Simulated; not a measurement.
# BSiH5 (singlet): one geometry, many settings

Aim: run BSiH5 (singlet) at one geometry under a spread of methods and options, and see what each costs and gives.

The runs use an electronic-structure code, Gaussian basis; the settings change from run to run.

23 further runs of the same task are left out: 10 that didn't finish, 13 set aside as unsound or not needed. Runs told in other sessions of the task aren't counted.

## 1. What is computed

The geometry is a PBE0/def2-TZVP stationary point (not a proven minimum) of the parent state, kept for this charge and spin.

7 atoms, charge 0, spin multiplicity 1.

Atoms are counted from 1 here; the program's logs count them from 0.

Bond lengths: Si1–B2 2.095 Å, Si1–H3 1.484 Å, Si1–H4 1.484 Å, Si1–H5 1.485 Å, B2–H6 1.205 Å, B2–H7 1.205 Å. Angles: B2–Si1–H3 106.7°, B2–Si1–H4 106.7°, B2–Si1–H5 110.0°, H3–Si1–H4 112.0°, H3–Si1–H5 110.6°, H4–Si1–H5 110.6°, Si1–B2–H6 89.3°, Si1–B2–H7 89.3°, H6–B2–H7 131.0°.

## 2. CCSD(T) on RHF/cc-pVDZ

in.yaml

```yaml
crystal:
  periodic: [false, false, false]
  atoms:
    - {symbol: Si, position_ang: [-0.018261, 0.000000, 0.580059]}
    - {symbol: B, position_ang: [0.127982, -0.000001, -1.510314]}
    - {symbol: H, position_ang: [0.661937, -1.230696, 1.055108]}
    - {symbol: H, position_ang: [0.661938, 1.230696, 1.055107]}
    - {symbol: H, position_ang: [-1.445963, 0.000001, 0.989065]}
    - {symbol: H, position_ang: [-0.370895, -1.096559, -1.531404]}
    - {symbol: H, position_ang: [-0.370894, 1.096559, -1.531405]}
basis:
  gaussian: {orbitals: cc-pVDZ}
magnetization: {spin_polarized: false}
correlation: {method: ccsd_t, electrons: outside_noble_gas}
accuracy: high
```

Launch:

```
$ dft run in.yaml --threads 1 --pin off --events-out ev --progress --plain --max-ram 2393MiB
```

What it wrote:

```text
Functional definition: HF
  name "HF"
  cite "Fock, Z. Phys. 61, 126 (1930) doi:10.1007/BF01340294"
  parent pbe
  exchange = exact_x
  correlation = 0
1350 factors; integrals over basis functions are off by at most 3.7e-9 eV
mean field evaluation 1: about -8608.5102 eV, gradient 1.3e1 eV
mean field evaluation 2: about -8608.5159 eV, gradient 1.3e1 eV
mean field evaluation 4: about -8609.6100 eV, gradient 8.6e-1 eV
mean field evaluation 8: about -8609.6204 eV, gradient 4.7e-3 eV
mean field evaluation 16: about -8609.6028 eV, gradient 8.6e-1 eV
mean field -8609.62044145 eV, -316.3977154129 hartree, gradient 2.8e-8 eV, S^2 0.000000; 0 other end points of the search recorded, 0 dependent functions left out; unrestricted orbitals would lower it
6 core orbitals not correlated: weight in the atoms' cores, before any rotation towards them, 1.000 or more for the frozen orbitals, at most 0.000 for the correlated occupied ones
reference -8609.62044145 eV, -316.3977154129 hartree; 6, 6 occupied and 45, 45 virtual orbitals, 1350 factors
second order -5.32474712 eV of doubles, -0.00000000 eV of singles
cycle   1  -6.24332951 eV  change   -9.2e-1 eV  update   7.1e-2
cycle   2  -6.56815277 eV  change   -3.2e-1 eV  update   2.6e-2
cycle   3  -6.58547198 eV  change   -1.7e-2 eV  update   8.8e-3
cycle   4  -6.58367957 eV  change    1.8e-3 eV  update   4.4e-3
cycle   5  -6.58284586 eV  change    8.3e-4 eV  update   2.5e-3
cycle   6  -6.58301179 eV  change   -1.7e-4 eV  update   1.7e-3
cycle   7  -6.58322402 eV  change   -2.1e-4 eV  update   1.1e-3
cycle   8  -6.58348451 eV  change   -2.6e-4 eV  update   5.8e-4
cycle   9  -6.58336663 eV  change    1.2e-4 eV  update   2.2e-4
cycle  10  -6.58335846 eV  change    8.2e-6 eV  update   7.5e-5
cycle  11  -6.58337312 eV  change   -1.5e-5 eV  update   2.8e-5
cycle  12  -6.58336609 eV  change    7.0e-6 eV  update   9.4e-6
cycle  13  -6.58336154 eV  change    4.6e-6 eV  update   4.2e-6
cycle  14  -6.58335739 eV  change    4.1e-6 eV  update   1.6e-6
cycle  15  -6.58335683 eV  change    5.6e-7 eV  update   6.4e-7
cycle  16  -6.58335704 eV  change   -2.1e-7 eV  update   3.0e-7
cycle  17  -6.58335719 eV  change   -1.4e-7 eV  update   1.3e-7
cycle  18  -6.58335725 eV  change   -6.1e-8 eV  update   5.6e-8
cycle  19  -6.58335725 eV  change    1.3e-9 eV  update   4.0e-8
cycle  20  -6.58335724 eV  change    2.5e-9 eV  update   3.8e-8
cycle  21  -6.58335701 eV  change    2.4e-7 eV  update   1.2e-7
cycle  22  -6.58335693 eV  change    7.9e-8 eV  update   5.3e-8
cycle  23  -6.58335690 eV  change    2.7e-8 eV  update   3.0e-8
cycle  24  -6.58335689 eV  change    1.2e-8 eV  update   2.0e-8
cycle  25  -6.58335689 eV  change    4.3e-9 eV  update   1.3e-8
cycle  26  -6.58335689 eV  change  -2.2e-10 eV  update   5.3e-9
cycle  27  -6.58335689 eV  change   -1.9e-9 eV  update   2.0e-9
cycle  28  -6.58335689 eV  change  -6.5e-10 eV  update  7.9e-10
perturbative correction -0.15630806 eV, -0.0057442152 hartree
Total energy: -8616.36010640 eV, -316.6453935314 hartree
```

Wall time 2.3 s (1 thread of Arm Neoverse V1, shared host).

From the report: correlation -6.7397 eV; T1 0.014; largest double amplitude 0.05.

## 3. CCSD/def2-mTZVP

Changes to in.yaml since step 2:

```diff
@@ -11,5 +11,5 @@
 basis:
-  gaussian: {orbitals: cc-pVDZ}
+  gaussian: {orbitals: def2-mTZVP}
 magnetization: {spin_polarized: false}
-correlation: {method: ccsd_t, electrons: outside_noble_gas}
-accuracy: high
+hamiltonian: {xc: {name: r2SCAN}}
+correlation: {method: ccsd, electrons: outside_noble_gas}
```

Launched as before.

What it wrote:

```text
Functional definition: r2SCAN
  name "r2SCAN"
  cite "Furness, Kaplan, Ning, Perdew & Sun, J. Phys. Chem. Lett. 11, 8208 (2020) doi:10.1021/acs.jpclett.0c02405"
  cite "Furness, Kaplan, Ning, Perdew & Sun, J. Phys. Chem. Lett. 11, 9248 (2020) doi:10.1021/acs.jpclett.0c03077"
  parent r2scan
  parameter k0 = 0.174
  parameter k1 = 0.065
  parameter a1 = 4.9479
  exchange = r2scan_x(k0 = k0, k1 = k1, a1 = a1)
  correlation = r2scan_c
539 factors; integrals over basis functions are off by at most 9.8e-4 eV
mean field evaluation 1: about -8629.2151 eV, gradient 2.0e1 eV
mean field evaluation 2: about -8629.2058 eV, gradient 2.0e1 eV
mean field evaluation 4: about -8630.5990 eV, gradient 2.6e0 eV
mean field evaluation 8: about -8630.6289 eV, gradient 1.9e-2 eV
mean field evaluation 16: about -8630.6289 eV, gradient 7.1e-6 eV
mean field -8630.62893980 eV, -317.1697634873 hartree, gradient 7.1e-6 eV, S^2 0.000000; 0 other end points of the search recorded, 0 dependent functions left out; unrestricted orbitals would lower it
6 core orbitals not correlated: weight in the atoms' cores, before any rotation towards them, 1.000 or more for the frozen orbitals, at most 0.000 for the correlated occupied ones
reference -8609.30701978 eV, -316.3861973791 hartree; 6, 6 occupied and 44, 44 virtual orbitals, 539 factors
second order -4.55139638 eV of doubles, -0.21190595 eV of singles
cycle   1  -5.32610413 eV  change   -5.7e-1 eV  update   6.7e-2
cycle   2  -5.56823375 eV  change   -2.4e-1 eV  update   2.5e-2
cycle   3  -5.62073428 eV  change   -5.3e-2 eV  update   9.9e-3
cycle   4  -5.62329749 eV  change   -2.6e-3 eV  update   3.9e-3
cycle   5  -5.62308790 eV  change    2.1e-4 eV  update   1.9e-3
cycle   6  -5.62297315 eV  change    1.1e-4 eV  update   1.2e-3
cycle   7  -5.62310415 eV  change   -1.3e-4 eV  update   7.6e-4
cycle   8  -5.62327008 eV  change   -1.7e-4 eV  update   4.3e-4
cycle   9  -5.62325498 eV  change    1.5e-5 eV  update   2.0e-4
cycle  10  -5.62324695 eV  change    8.0e-6 eV  update   7.0e-5
cycle  11  -5.62325651 eV  change   -9.6e-6 eV  update   2.3e-5
cycle  12  -5.62325412 eV  change    2.4e-6 eV  update   8.0e-6
Total energy: -8614.93027391 eV, -316.5928481566 hartree
```

It took 3 s on 1 thread of Arm Neoverse V1, shared host.

From the report: correlation -5.6233 eV; T1 0.017; largest double amplitude 0.05. The orbitals are Kohn-Sham ones, so correlation energy and T1 don't compare with those on Hartree-Fock orbitals.

## 4. MP2 on UHF/cc-pVDZ

Changes to in.yaml since step 3:

```diff
@@ -11,5 +11,5 @@
 basis:
-  gaussian: {orbitals: def2-mTZVP}
-magnetization: {spin_polarized: false}
-hamiltonian: {xc: {name: r2SCAN}}
-correlation: {method: ccsd, electrons: outside_noble_gas}
+  gaussian: {orbitals: cc-pVDZ, fitting: {mean_field: def2-universal-jkfit}}
+magnetization: {spin_polarized: true, initial_magnetization: 0}
+correlation: {method: mp2, electrons: valence}
+output: {forces: true}
```

Same command.

What it wrote:

```text
Functional definition: HF
  name "HF"
  cite "Fock, Z. Phys. 61, 126 (1930) doi:10.1007/BF01340294"
  parent pbe
  exchange = exact_x
  correlation = 0
293 factors; integrals over basis functions are off by at most 3.4e-1 eV
mean field evaluation 1: about -8608.5172 eV, gradient 9.4e0 eV
mean field evaluation 2: about -8609.4984 eV, gradient 2.8e0 eV
mean field evaluation 4: about -8609.6173 eV, gradient 2.4e-1 eV
mean field evaluation 8: about -8609.6272 eV, gradient 4.3e-1 eV
mean field evaluation 16: about -8609.6120 eV, gradient 5.5e-1 eV
mean field evaluation 32: about -8609.6282 eV, gradient 6.2e-2 eV
mean field -8609.62901211 eV, -316.3980303788 hartree, gradient 1.6e-6 eV, S^2 0.153129; 6 other end points of the search recorded, 0 dependent functions left out
6 core orbitals not correlated: weight in the atoms' cores, before any rotation towards them, 1.000 or more for the frozen orbitals, at most 0.000 for the correlated occupied ones
reference -8609.62901211 eV, -316.3980303788 hartree; 6, 6 occupied and 45, 45 virtual orbitals, 293 factors
second order -5.25370771 eV of doubles, -0.00000000 eV of singles
the calculation of the forces begins
Total energy: -8614.88271981 eV, -316.5911005759 hartree
Atom 0 at    -0.018261     0.000000     0.580059 Å, force     2.185258    -0.000001    -0.724179 eV/Å
Atom 1 at     0.127982    -0.000001    -1.510314 Å, force    -3.765406     0.000003     4.585117 eV/Å
Atom 2 at     0.661937    -1.230696     1.055108 Å, force    -0.048461    -0.083267     0.699355 eV/Å
Atom 3 at     0.661938     1.230696     1.055107 Å, force    -0.048461     0.083268     0.699355 eV/Å
Atom 4 at    -1.445963     0.000001     0.989065 Å, force    -0.190230    -0.000000    -0.304960 eV/Å
Atom 5 at    -0.370895    -1.096559    -1.531404 Å, force     0.933650    -0.326107    -2.477344 eV/Å
Atom 6 at    -0.370894     1.096559    -1.531405 Å, force     0.933650     0.326105    -2.477344 eV/Å
Dipole moment:     0.144181    -0.000000    -0.232901 e Å
```

Run time: 1.4 s. Hardware: 1 thread of Arm Neoverse V1, shared host.

From the report: ⟨S²⟩ of the determinant 0.153 (pure singlet: 0.00).

## 5. CISD/cc-pVDZ

Changes to in.yaml since step 4:

```diff
@@ -12,4 +12,2 @@
   gaussian: {orbitals: cc-pVDZ, fitting: {mean_field: def2-universal-jkfit}}
-magnetization: {spin_polarized: true, initial_magnetization: 0}
-correlation: {method: mp2, electrons: valence}
-output: {forces: true}
+correlation: {active_space: {ras: {orbitals: [6, 0, 45], electrons: 12, max_holes: 2, max_particles: 2}, fixed_orbitals: true}}
```

Same command.

What it wrote:

```text
Functional definition: HF
  name "HF"
  cite "Fock, Z. Phys. 61, 126 (1930) doi:10.1007/BF01340294"
  parent pbe
  exchange = exact_x
  correlation = 0
293 factors; integrals over basis functions are off by at most 3.4e-1 eV
mean field evaluation 1: about -8608.5172 eV, gradient 1.3e1 eV
mean field evaluation 2: about -8609.4984 eV, gradient 3.9e0 eV
mean field evaluation 4: about -8609.6173 eV, gradient 3.4e-1 eV
mean field evaluation 8: about -8609.6204 eV, gradient 8.9e-7 eV
mean field -8609.62041573 eV, -316.3977144677 hartree, gradient 8.9e-7 eV, S^2 0.000000; 0 other end points of the search recorded, 0 dependent functions left out
reference -8609.62041573 eV, -316.3977144677 hartree; 12, 12 occupied and 45, 45 virtual orbitals, 293 factors
state -8615.62578792 eV, -316.6184078250 hartree
Total energy: -8615.62578792 eV, -316.6184078250 hartree
```

Run time: 1.3 s. Hardware: 1 thread of Arm Neoverse V1, shared host.

From the report: 51,797 determinants.

## 6. BCCD on UHF/cc-pVDZ

Changes to in.yaml since step 5:

```diff
@@ -11,3 +11,5 @@
 basis:
-  gaussian: {orbitals: cc-pVDZ, fitting: {mean_field: def2-universal-jkfit}}
-correlation: {active_space: {ras: {orbitals: [6, 0, 45], electrons: 12, max_holes: 2, max_particles: 2}, fixed_orbitals: true}}
+  gaussian: {orbitals: cc-pVDZ}
+magnetization: {spin_polarized: true, initial_magnetization: 0}
+correlation: {method: bccd, electrons: outside_noble_gas}
+scf: {lower_state_search: full}
```

The command is unchanged.

What it wrote:

```text
Functional definition: HF
  name "HF"
  cite "Fock, Z. Phys. 61, 126 (1930) doi:10.1007/BF01340294"
  parent pbe
  exchange = exact_x
  correlation = 0
528 factors; integrals over basis functions are off by at most 1.2e-3 eV
mean field evaluation 1: about -8608.4714 eV, gradient 9.4e0 eV
mean field evaluation 2: about -8608.5155 eV, gradient 9.4e0 eV
mean field evaluation 4: about -8609.6092 eV, gradient 6.1e-1 eV
mean field evaluation 8: about -8609.6192 eV, gradient 1.1e-1 eV
mean field evaluation 16: about -8609.6271 eV, gradient 4.3e-1 eV
mean field evaluation 32: about -8609.6199 eV, gradient 7.4e-2 eV
mean field evaluation 64: about -8609.6280 eV, gradient 1.1e-1 eV
mean field evaluation 96: about -8607.3692 eV, gradient 1.1e1 eV
mean field evaluation 128: about -8608.9165 eV, gradient 4.1e-1 eV
mean field evaluation 160: about -8608.8994 eV, gradient 1.0e-1 eV
mean field -8609.62902149 eV, -316.3980307236 hartree, gradient 4.7e-6 eV, S^2 0.153321; 8 other end points of the search recorded, 0 dependent functions left out
determinant -8609.62902149 eV, -316.3980307236 hartree, with singles and doubles -8616.17392635 eV, -316.6385515409 hartree
determinant -8608.89871225 eV, -316.3711923540 hartree, with singles and doubles -8615.06710225 eV, -316.5978765053 hartree
6 core orbitals not correlated: weight in the atoms' cores, before any rotation towards them, 1.000 or more for the frozen orbitals, at most 0.000 for the correlated occupied ones
reference -8609.62902149 eV, -316.3980307236 hartree; 6, 6 occupied and 45, 45 virtual orbitals, 528 factors
second order -5.26708578 eV of doubles, -0.00000000 eV of singles
cycle   1  -6.55806437 eV  change   -1.3e-2 eV  update   1.1e-2
cycle   2  -6.55750678 eV  change    5.6e-4 eV  update   8.8e-3
cycle   3  -6.56172215 eV  change   -4.2e-3 eV  update   7.9e-3
cycle   4  -6.57274540 eV  change   -1.1e-2 eV  update   6.2e-3
cycle   5  -6.57755719 eV  change   -4.8e-3 eV  update   3.8e-3
cycle   6  -6.56817261 eV  change    9.4e-3 eV  update   1.9e-3
cycle   7  -6.56920958 eV  change   -1.0e-3 eV  update   6.8e-4
cycle   8  -6.56858036 eV  change    6.3e-4 eV  update   4.2e-4
cycle   9  -6.56826546 eV  change    3.1e-4 eV  update   1.9e-4
cycle  10  -6.56822024 eV  change    4.5e-5 eV  update   1.1e-4
cycle  11  -6.56821115 eV  change    9.1e-6 eV  update   7.2e-5
cycle  12  -6.56828167 eV  change   -7.1e-5 eV  update   4.8e-5
cycle  13  -6.56830419 eV  change   -2.3e-5 eV  update   2.5e-5
cycle  14  -6.56828814 eV  change    1.6e-5 eV  update   8.4e-6
cycle  15  -6.56828685 eV  change    1.3e-6 eV  update   3.4e-6
Total energy: -8616.19730834 eV, -316.6394108133 hartree
```

Wall time 4.9 s (1 thread of Arm Neoverse V1, shared host).

From the report: ⟨S²⟩ of the determinant 0.153 (pure singlet: 0.00); correlation -6.5683 eV; largest double amplitude 0.05.

(Continued in part 2 of 2.)
